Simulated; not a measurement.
**Property card for NaI**

NaI:
Space group Fm-3m (No. 225); a = b = c = 6.528 Å, α = β = γ = 90.00°

```tsv
atom	site	symmetry	x	y	z
Na	4a	m-3m	0.0000	0.0000	0.0000
I	4b	m-3m	0.5000	0.5000	0.5000
```
(The calculation used a cell of 2 atoms; values per cell refer to that cell.)

Space group Fm-3m (No. 225), rock salt; conventional cell a = 6.528 Å, b = 6.528 Å, c = 6.528 Å, α = 90.00°, β = 90.00°, γ = 90.00°.

Method: plane-wave PAW PBE. Structure relaxed to zero pressure with the same functional. Other levels are named where they apply.

Cell and energy:

* **Volume per atom**: 34.77 Å³
* **Density**: 3.58 g/cm³
* **Formation energy from the elements (no fitted shifts)**: -1.28 eV/atom

Electronic structure:

- Band gap = 3.58 eV (direct)
- Valence-band maximum = at Γ
- Conduction-band minimum = at Γ
- Electron effective mass = 0.27 mₑ (isotropic)
- Electron effective mass with spin–orbit coupling = 0.27 mₑ (isotropic)
- Hole effective mass, band 1 of 3 at the edge = 1.7 along [100], 9.2 along [110], 3.7 along [111] (mₑ)
- Hole effective mass, band 2 of 3 at the edge = 1.7 along [100], 1.7 along [110], 3.7 along [111] (mₑ)
- Hole effective mass, band 3 of 3 at the edge = 0.39 along [100], 0.33 along [110], 0.31 along [111] (mₑ)
- Hole effective mass with spin–orbit coupling, band 1 of 2 at the edge = 1.6 along [100], 2.7 along [110], 3.4 along [111] (mₑ)
- Hole effective mass with spin–orbit coupling, band 2 of 2 at the edge = 0.46 along [100], 0.41 along [110], 0.40 along [111] (mₑ)
- HSE06 gap on the PBE cell = 4.60 eV
- Gap with spin–orbit coupling = 3.24 eV

Mechanics:

- Bulk modulus (Birch–Murnaghan fit): 15.1 GPa
- Pressure derivative B′: 4.7
- Elastic constants (relaxed ions, GPa): C11 = 29.6, C12 = 7.9, C44 = 7.0
- Mechanical stability: stable (all eigenvalues of C positive)
- Hill bulk and shear moduli: 15.2 and 8.4 GPa
- Young's modulus: 21.2 GPa
- Poisson's ratio: 0.27
- Debye temperature from the elastic constants: 155 K

Dielectric response:

- Electronic dielectric constant ε∞ (DFPT) = 3.33
- Static dielectric constant ε0 (ions relaxed, cell fixed) = 8.31
- Born charges (a third of the trace) = Na +1.21, I -1.21 e

Phonons:

- Highest zone-centre frequency (without LO–TO term): 3.10 THz
- Zone-centre stability: no imaginary mode at Γ
- Dynamical stability on the path: stable (no imaginary branch)
- Zero-point energy: 15.5 meV/atom
- Vibrational entropy at 300 K: 50.8 J/(K·mol of atoms)

Charges:

- Bader charges: Na +0.86, I -0.86 e

Measured values beside these (the calculation is for a static lattice, so differences also hold thermal and zero-point effects unless the basis says static lattice):

| quantity | measured | PBE | basis and source |
|---|---|---|---|
| gap (eV) | 5.90 | 3.58 (3.24 with spin–orbit coupling); HSE06 4.60 | temperature not stated; as given in arXiv:2211.14644 |
| a (Å) | 6.409 | 6.528 | 0 K or low temperature; as given in Klaus Doll, Hermann Stoll, Physical review. B, Condensed matter (1998), arXiv:cond-mat/9801031 |
| B₀ (GPa) | 17.9 | 15.1 | 0 K or low temperature; 4 K; as given in Klaus Doll, Hermann Stoll, Physical review. B, Condensed matter (1998), arXiv:cond-mat/9801031 |
| ε∞ | 3.01 | 3.33 | room temperature; 297 K; as given in H. H. Li, Journal of Physical and Chemical Reference Data (1976), doi:10.1063/1.555536 |
| ε0 | 7.28 | 8.31 | temperature not stated; as given in arXiv:0709.1951 |
| K_Hill (GPa) | 15.9 | 15.2 | temperature not stated; as given in Cormac Toher, Corey Oses, Jose J. Plata et al., Physical Review Materials (2017), arXiv:1611.05714 |
| G_Hill (GPa) | 8.6 | 8.4 | temperature not stated; as given in Cormac Toher, Corey Oses, Jose J. Plata et al., Physical Review Materials (2017), arXiv:1611.05714 |
| ΔH_f (eV/atom) | -1.49 | -1.28 | room temperature; 298 K; as given in McBride, Gordon, Reno, NASA TM-4513 (1993) |

Symmetry was held in the PBE relaxation. The references are the lowest solids computed at this level, not always the standard phases. Spin–orbit coupling is left out wherever it is not named.

Potentials: the later of the program's two PAW sets.
